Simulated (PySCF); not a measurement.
CH2Cl2, charge -1, doublet, at the geometry of the source list (a state made from the parent by changing its charge; the spin is typed, not shown lowest) (in this run its highest filled SCF level lies above zero, so its values depend strongly on the basis, on diffuse functions most of all); PBE/cc-pVDZ in PySCF.

Here is a job for PySCF.
```python
from pyscf import gto, scf, dft

mol = gto.Mole()
mol.atom = '''
    Cl   -1.449200    0.862500   -0.041200
    C    -0.002200   -0.155500    0.009000
    Cl    1.473300    0.819800   -0.055700
    H    -0.005700   -0.711500    0.945800
    H    -0.016200   -0.815300   -0.857800
'''
mol.basis = 'cc-pvdz'
mol.charge = -1
mol.spin = 1
mol.verbose = 5
mol.build()

mf = dft.UKS(mol)
mf.xc = 'pbe'
mf.kernel()
```

What does PySCF print? Leave out banner, timings and long lists.


```
PySCF version 2.14.0

[INPUT] verbose = 5
[INPUT] max_memory = 4000
[INPUT] num. atoms = 5
[INPUT] num. electrons = 43
[INPUT] charge = -1
[INPUT] spin (= nelec alpha-beta = 2S) = 1
[INPUT] symmetry False subgroup None
[INPUT] Mole.unit = angstrom
[INPUT] Symbol           X                Y                Z      unit          X                Y                Z       unit  Magmom
[...]
[INPUT] ---------------- BASIS SET ----------------
[INPUT] l, kappa, [nprim/nctr], expnt,             c_1 c_2 ...
[INPUT] C
[...]
                                1000              0.005329 -0.001154
                                228               0.027077 -0.005725
                                64.71             0.101718 -0.023312
                                21.06             0.27474 -0.063955
                                7.495             0.448564 -0.149981
                                2.797             0.285074 -0.127262
                                0.5215            0.015204 0.544529
[...]
                                2.002             0.20948
                                0.5456            0.508557
[...]
[INPUT] H
[...]
                                1.962             0.137977
                                0.4446            0.478148
[...]
[INPUT] Cl
[...]
                                19170             0.00187095 -0.000521836 0.000158298
                                4363              0.00970827 -0.00276513 0.000833639
                                1236              0.0393153 -0.0111537 0.0033988
                                403.6             0.125932 -0.0385919 0.0116738
                                145.7             0.299341 -0.0994848 0.0309622
                                56.81             0.421886 -0.201392 0.0629533
                                23.23             0.237201 -0.130313 0.0460257
                                6.644             0.0191531 0.509443 -0.219312
                                2.575             -0.00334792 0.610725 -0.408773
                                0.5371            0.000929883 0.0421549 0.638465
[...]
                                98.33             0.0398332 -0.0107796
                                31.04             0.164655 -0.0470075
                                11.19             0.387322 -0.11103
                                4.249             0.457072 -0.153275
                                1.624             0.151636 0.0894609
                                0.5322            0.00181615 0.579444
[...]
nuclear repulsion = 134.732516689966
number of shells = 21
number of NR pGTOs = 122
number of NR cGTOs = 60
basis = cc-pvdz
ecp = {}

******** <class 'pyscf.dft.uks.UKS'> ********
method = UKS
initial guess = minao
damping factor = 0
level_shift factor = 0
DIIS = <class 'pyscf.scf.diis.CDIIS'>
diis_start_cycle = 1
diis_space = 8
diis_damp = 0
SCF conv_tol = 1e-09
SCF conv_tol_grad = None
SCF max_cycles = 50
direct_scf = True
direct_scf_tol = 1e-13
number electrons alpha = 22  beta = 21
XC library pyscf.dft.libxc version 7.1.2
    S. Lehtola, C. Steigemann, M. J. T. Oliveira, and M. A. L. Marques,  SoftwareX 7, 1–5 (2018)
XC functionals = pbe
    J. P. Perdew, K. Burke, and M. Ernzerhof,  Phys. Rev. Lett. 77, 3865 (1996)
    J. P. Perdew, K. Burke, and M. Ernzerhof,  Phys. Rev. Lett. 78, 1396 (1997)
    J. P. Perdew, K. Burke, and M. Ernzerhof,  Phys. Rev. Lett. 77, 3865 (1996)
    J. P. Perdew, K. Burke, and M. Ernzerhof,  Phys. Rev. Lett. 78, 1396 (1997)
radial grids:
    Treutler-Ahlrichs [JCP 102, 346 (1995); DOI:10.1063/1.469408] (M4) radial grids

becke partition: Becke, JCP 88, 2547 (1988); DOI:10.1063/1.454033
pruning grids: <function nwchem_prune>
grids dens level: 3
symmetrized grids: False
atomic radii adjust function: <function treutler_atomic_radii_adjust>
small_rho_cutoff = 0
Set gradient conv threshold to 3.16228e-05
atom Cl rad-grids = 80, ang-grids = [ 50  50  50  50  50  50  50  50  50  50  50  50  50  50  50  50  50  50
  50  50  50  50  50  50  86  86  86  86  86  86  86  86  86  86  86  86
  86 350 350 350 350 350 350 350 350 350 434 434 434 434 434 434 434 434
 434 434 434 434 434 434 434 434 434 434 350 350 350 350 350 350 350 350
 350 350 350 350 350 350 350 350]
atom C rad-grids = 75, ang-grids = [ 50  50  50  50  50  50  50  50  50  50  50  50  50  50  50  50  50  50
  50  50  50  50  86  86  86  86  86  86  86  86  86  86 266 266 266 266
 266 266 302 302 302 302 302 302 302 302 302 302 302 302 302 302 302 302
 302 302 302 302 266 266 266 266 266 266 266 266 266 266 266 266 266 266
 266 266 266]
atom H rad-grids = 50, ang-grids = [ 50  50  50  50  50  50  50  50  50  50  50  50  50  50  50  86  86  86
  86 266 266 266 266 266 302 302 302 302 302 302 302 302 302 302 302 302
 302 266 266 266 266 266 266 266 266 266 266 266 266 266]
tot_boxes 2016, boxes in each direction [12 10 10]
Padding 2 grids
tot grids = 71496
nelec by numeric integration = [20.99214434 20.99214434]
E1 = -1589.6185637588032  E2 = 495.4360206503452  Ecoul = 557.5636662608803  Exc = -62.12764561053507
init E= -959.450026418492
cond(S) = 339.3061275911949

  alpha mo_energy =
[-1.00734357e+02 -1.00734356e+02 -9.98666771e+00 -9.25057783e+00
 -9.25052328e+00 -7.06724421e+00 -7.06724364e+00 -7.06583584e+00
 -7.06583411e+00 -7.06583369e+00 -7.06583230e+00 -8.64859974e-01
 -8.01673589e-01 -6.36759118e-01 -4.68520405e-01 -4.47944204e-01
 -4.39328822e-01 -3.37422538e-01 -3.35578125e-01 -3.18798498e-01
 -3.09527757e-01 -5.43510405e-02 -2.47406492e-02  3.71633600e-02
  6.89750938e-02  3.33252266e-01  3.40910153e-01  3.41782898e-01
  4.19812374e-01  4.22648817e-01  4.44081020e-01  4.64319930e-01
  4.88813969e-01  4.90833412e-01  4.98201385e-01  5.14228736e-01
  5.39750459e-01  5.41340628e-01  6.03814694e-01  6.07685420e-01
  6.18809520e-01  6.23973309e-01  6.62805995e-01  6.88278318e-01
  7.67370957e-01  9.03710243e-01  9.11465925e-01  1.01640673e+00
  1.04944038e+00  1.21928826e+00  1.26937786e+00  1.45713378e+00
[...]
  beta  mo_energy =
[-1.00437551e+02 -1.00437531e+02 -9.70817569e+00 -8.93634690e+00
 -8.93629048e+00 -6.75900585e+00 -6.75898709e+00 -6.75107244e+00
 -6.75105285e+00 -6.75083456e+00 -6.75081493e+00 -5.72351543e-01
 -5.05534804e-01 -3.51800254e-01 -1.92379938e-01 -1.62937799e-01
 -1.54898185e-01 -5.34498100e-02 -4.87555682e-02 -2.95942191e-02
 -2.58269879e-02  2.17803702e-01  2.48723376e-01  2.63339107e-01
  2.87304086e-01  5.93482759e-01  5.99149225e-01  6.05782937e-01
  6.71804008e-01  6.72587926e-01  7.05788397e-01  7.19945223e-01
  7.44643523e-01  7.50057698e-01  7.55731641e-01  7.98911509e-01
  7.99696981e-01  8.21096489e-01  8.80418166e-01  8.98349549e-01
  9.15272004e-01  9.16420961e-01  9.38351170e-01  9.65503083e-01
  1.04354495e+00  1.17824944e+00  1.19416914e+00  1.28324655e+00
  1.32455144e+00  1.48550494e+00  1.54107348e+00  1.70929758e+00
  1.85470364e+00  1.85698020e+00  1.86244589e+00  1.99016335e+00
  2.06239957e+00  2.24284382e+00  2.56968683e+00  2.57927641e+00]
multiplicity <S^2> = 0.75090087  2S+1 = 2.0009007
nelec by numeric integration = [22.00000163 21.00000009]
E1 = -1601.5370214829704  E2 = 507.60768772037187  Ecoul = 570.150094194823  Exc = -62.542406474451205
cycle= 9 E= -959.196817072633  delta_E= -1.96e-09  |g|= 1.44e-05  |ddm|= 0.00043
  alpha mo_energy =
[-1.00438352e+02 -1.00438342e+02 -9.71821123e+00 -8.93721077e+00
 -8.93715616e+00 -6.76095732e+00 -6.76094692e+00 -6.75177395e+00
 -6.75176239e+00 -6.75144884e+00 -6.75143716e+00 -5.83277683e-01
 -5.12004544e-01 -3.59799161e-01 -2.02864170e-01 -1.77433072e-01
 -1.65040318e-01 -5.84343288e-02 -5.28930301e-02 -3.51709242e-02
 -3.09204408e-02  1.91317159e-01  2.36625187e-01  2.45204940e-01
  2.64426505e-01  5.80411831e-01  5.86806738e-01  6.00057408e-01
  6.56721103e-01  6.63291774e-01  7.01621117e-01  7.14297148e-01
  7.40105350e-01  7.44704927e-01  7.48903343e-01  7.81068153e-01
  7.94860832e-01  8.12776304e-01  8.73159892e-01  8.93864667e-01
  9.09799839e-01  9.12166552e-01  9.31134134e-01  9.57524882e-01
  1.03796980e+00  1.17208331e+00  1.17529421e+00  1.27722904e+00
  1.31771317e+00  1.47545205e+00  1.52971593e+00  1.70315998e+00
  1.83472587e+00  1.84338574e+00  1.85043373e+00  1.97922706e+00
  2.04796346e+00  2.22904787e+00  2.55596968e+00  2.56514497e+00]
  beta  mo_energy =
[-1.00437547e+02 -1.00437537e+02 -9.70817568e+00 -8.93634746e+00
 -8.93629320e+00 -6.75900357e+00 -6.75899272e+00 -6.75107011e+00
 -6.75105830e+00 -6.75083218e+00 -6.75082034e+00 -5.72352147e-01
 -5.05536106e-01 -3.51799621e-01 -1.92376928e-01 -1.62938019e-01
 -1.54899108e-01 -5.34508748e-02 -4.87567966e-02 -2.95957705e-02
 -2.58267832e-02  2.17804404e-01  2.48723015e-01  2.63340576e-01
  2.87307656e-01  5.93483569e-01  5.99151150e-01  6.05785639e-01
  6.71802668e-01  6.72586352e-01  7.05787048e-01  7.19944314e-01
  7.44642603e-01  7.50056268e-01  7.55735648e-01  7.98914024e-01
  7.99696631e-01  8.21096181e-01  8.80418127e-01  8.98348087e-01
  9.15270662e-01  9.16419379e-01  9.38350420e-01  9.65502098e-01
  1.04354423e+00  1.17825033e+00  1.19416855e+00  1.28325008e+00
  1.32455065e+00  1.48550711e+00  1.54107339e+00  1.70930421e+00
  1.85470564e+00  1.85698358e+00  1.86244852e+00  1.99016769e+00
  2.06240412e+00  2.24284958e+00  2.56969257e+00  2.57928141e+00]
multiplicity <S^2> = 0.75090066  2S+1 = 2.0009005
nelec by numeric integration = [22.00000163 21.00000009]
E1 = -1601.5370719184164  E2 = 507.6077381556709  Ecoul = 570.150147243569  Exc = -62.54240908789809
cycle= 10 E= -959.19681707278  delta_E= -1.47e-10  |g|= 9.52e-06  |ddm|= 0.000119
  alpha mo_energy =
[-1.00438365e+02 -1.00438334e+02 -9.71821274e+00 -8.93721645e+00
 -8.93715553e+00 -6.76096907e+00 -6.76094040e+00 -6.75178552e+00
 -6.75175588e+00 -6.75146041e+00 -6.75143065e+00 -5.83279796e-01
 -5.12006470e-01 -3.59800304e-01 -2.02865596e-01 -1.77434688e-01
 -1.65041912e-01 -5.84358100e-02 -5.28945043e-02 -3.51724584e-02
 -3.09218414e-02  1.91315823e-01  2.36623937e-01  2.45203815e-01
  2.64425469e-01  5.80410662e-01  5.86805488e-01  6.00055959e-01
  6.56720102e-01  6.63290695e-01  7.01619715e-01  7.14295881e-01
  7.40104021e-01  7.44703542e-01  7.48901866e-01  7.81066936e-01
  7.94859257e-01  8.12774777e-01  8.73158645e-01  8.93863153e-01
  9.09798315e-01  9.12165064e-01  9.31132770e-01  9.57523439e-01
  1.03796843e+00  1.17208192e+00  1.17529270e+00  1.27722779e+00
  1.31771155e+00  1.47545078e+00  1.52971451e+00  1.70315884e+00
  1.83472441e+00  1.84338430e+00  1.85043232e+00  1.97922569e+00
  2.04796196e+00  2.22904651e+00  2.55596839e+00  2.56514353e+00]
  beta  mo_energy =
[-1.00437561e+02 -1.00437529e+02 -9.70817762e+00 -8.93635320e+00
 -8.93629250e+00 -6.75901538e+00 -6.75898611e+00 -6.75108169e+00
 -6.75105176e+00 -6.75084377e+00 -6.75081380e+00 -5.72354483e-01
 -5.05538041e-01 -3.51800897e-01 -1.92378484e-01 -1.62939857e-01
 -1.54900895e-01 -5.34523153e-02 -4.87582792e-02 -2.95973351e-02
 -2.58280754e-02  2.17803008e-01  2.48721440e-01  2.63339468e-01
  2.87307066e-01  5.93482178e-01  5.99149941e-01  6.05784487e-01
  6.71801454e-01  6.72585267e-01  7.05785648e-01  7.19943007e-01
  7.44641301e-01  7.50054867e-01  7.55734783e-01  7.98912584e-01
  7.99694957e-01  8.21094547e-01  8.80416948e-01  8.98346552e-01
  9.15269066e-01  9.16417899e-01  9.38349047e-01  9.65500590e-01
  1.04354296e+00  1.17824907e+00  1.19416651e+00  1.28324902e+00
  1.32454896e+00  1.48550586e+00  1.54107163e+00  1.70930393e+00
  1.85470394e+00  1.85698188e+00  1.86244721e+00  1.99016660e+00
  2.06240272e+00  2.24284872e+00  2.56969175e+00  2.57928016e+00]
multiplicity <S^2> = 0.75090059  2S+1 = 2.0009004
nelec by numeric integration = [22.00000163 21.00000009]
E1 = -1601.5371909466014  E2 = 507.60785718411967  Ecoul = 570.1502729654558  Exc = -62.542415781336125
Extra cycle  E= -959.196817072516  delta_E= 2.64e-10  |g|= 2.12e-05  |ddm|= 0.000233
converged SCF energy = -959.196817072516  <S^2> = 0.75090059  2S+1 = 2.0009004
```
